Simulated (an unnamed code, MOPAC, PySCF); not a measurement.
The molecule AlH, closed-shell singlet (the spin of the measured ground state).

Constants: fifth-degree fit in 1/R to seven points, most abundant isotopes. Runs in def2 and cc sets follow the lowest solution found near the PBE0 minimum. The singlet is held restricted. HF and MP2 rows in def2 and cc sets belong to the determinant that coupled cluster picked by its CCSD energy.

Run with the unnamed code; MOPAC for PM3, PM6, PM7 (differences of heats of formation); PySCF for 3-21G rows, 6-31G* rows. Each number belongs to the level named beside it.

```
level                                          r_e (Å)  ω_e (cm⁻¹)  α_e (cm⁻¹)  B_e (cm⁻¹)  D_e (eV)  dipole (D)
---------------------------------------------  -------  ----------  ----------  ----------  --------  ----------
PM3                                              1.663        1823       0.074        6.27         -           -
PM6                                              1.608        2470       0.096        6.71         -           -
PM7                                              1.620        2398       0.079        6.61         -           -
HF/3-21G                                         1.677        1713        0.15        6.17         -        0.51
HF/aug-cc-pV(T+d)Z                               1.648        1720        0.17        6.39         -           -
HF/def2-TZVPP                                    1.647        1728        0.17        6.40         -           -
HF/def2-QZVPP                                    1.646        1735        0.17        6.41         -           -
HF/aug-cc-pV(5+d)Z                               1.645        1735        0.17        6.41         -           -
BP86/6-31G*                                      1.690        1589        0.17        6.07         -        0.16
r2SCAN/def2-TZVPP                                1.661        1644        0.18        6.29      3.02        0.03
B97M-V/def2-TZVPP                                1.661        1627        0.18        6.29      3.42        0.28
B3LYP/def2-TZVPP                                 1.661        1638        0.18        6.29      3.17        0.21
PBE0/def2-TZVPP                                  1.664        1644        0.17        6.27      2.99        0.09
BHLYP/def2-TZVPP                                 1.646        1699        0.17        6.40      3.12        0.11
CAM-B3LYP/def2-TZVPP                             1.653        1671        0.17        6.35      3.16        0.15
wB97M-V/def2-TZVPP                               1.658        1650        0.18        6.31      3.26        0.35
B2PLYP/def2-TZVPP                                1.652        1676        0.18        6.36      3.12           -
MP2/def2-TZVPP                                   1.645        1720        0.17        6.41         -           -
MP2/def2-QZVPP                                   1.644        1728        0.17        6.42         -           -
SCS-MP2/def2-TZVPP                               1.644        1717        0.17        6.42         -           -
SCS-MP2/aug-cc-pV(Q+d)Z                          1.645        1721        0.18        6.42         -           -
SCS-MP2/def2-QZVPP                               1.644        1726        0.17        6.42         -           -
SCS-MP2/aug-cc-pV(5+d)Z                          1.644        1722        0.18        6.42         -           -
CCSD/aug-cc-pV(T+d)Z                             1.652        1672        0.18        6.35         -           -
CCSD/def2-QZVPP                                  1.649        1698        0.18        6.38      3.17           -
CCSD(T)/def2-TZVPP                               1.651        1683        0.18        6.37      3.14           -
CCSD(T)/aug-cc-pV(Q+d)Z                          1.651        1686        0.18        6.37         -           -
CCSD(T)/aug-cc-pV(5+d)Z                          1.650        1687        0.18        6.37         -           -
CCSD(T)/CBS(def2-TZVPP, def2-QZVPP)              1.651        1690        0.18        6.37      3.20           -
CCSD(T)/CBS(aug-cc-pV(Q+d)Z, aug-cc-pV(5+d)Z)    1.650        1688        0.18        6.37         -           -
```

D_e counts from each atom's lowest state at the same level, without counterpoise or zero-point energy.

Cores are frozen in the correlated methods. CBS(a, b) extrapolates the correlation energy as X⁻³ and adds the Hartree–Fock energy of set b. Rows in 3-21G, 6-31G* carry no dispersion term and start afresh at each structure (6-31G* with six Cartesian d functions). The state that PM3, PM6, PM7 reach isn't checked; PM7 holds dispersion and hydrogen-bond terms.

Doubts at one or more of the structures used: a restricted determinant that unrestricted orbitals would lower (HF/aug-cc-pV(T+d)Z, HF/def2-TZVPP, HF/def2-QZVPP, HF/aug-cc-pV(5+d)Z, MP2/def2-TZVPP, MP2/def2-QZVPP, SCS-MP2/def2-TZVPP, SCS-MP2/aug-cc-pV(Q+d)Z, SCS-MP2/def2-QZVPP, SCS-MP2/aug-cc-pV(5+d)Z, CCSD/aug-cc-pV(T+d)Z, CCSD/def2-QZVPP, CCSD(T)/def2-TZVPP, CCSD(T)/aug-cc-pV(Q+d)Z, CCSD(T)/aug-cc-pV(5+d)Z, CCSD(T)/CBS(def2-TZVPP, def2-QZVPP), CCSD(T)/CBS(aug-cc-pV(Q+d)Z, aug-cc-pV(5+d)Z)).

Measured for the ground state: r_e 1.6478 Å [Huber and Herzberg (1979), NIST Chemistry WebBook]. ω_e 1682.4 cm-1, ω_e x_e 29.051 cm-1, B_e 6.3938 cm-1, α_e 0.18705 cm-1 [Irikura, J. Phys. Chem. Ref. Data 36, 389 (2007)]. D_0 2.946 ± 0.14 eV (a handbook's tabulated 298 K bond energy less 3RT/2; such tables hold older values) [Luo, bond dissociation energies, CRC Handbook].
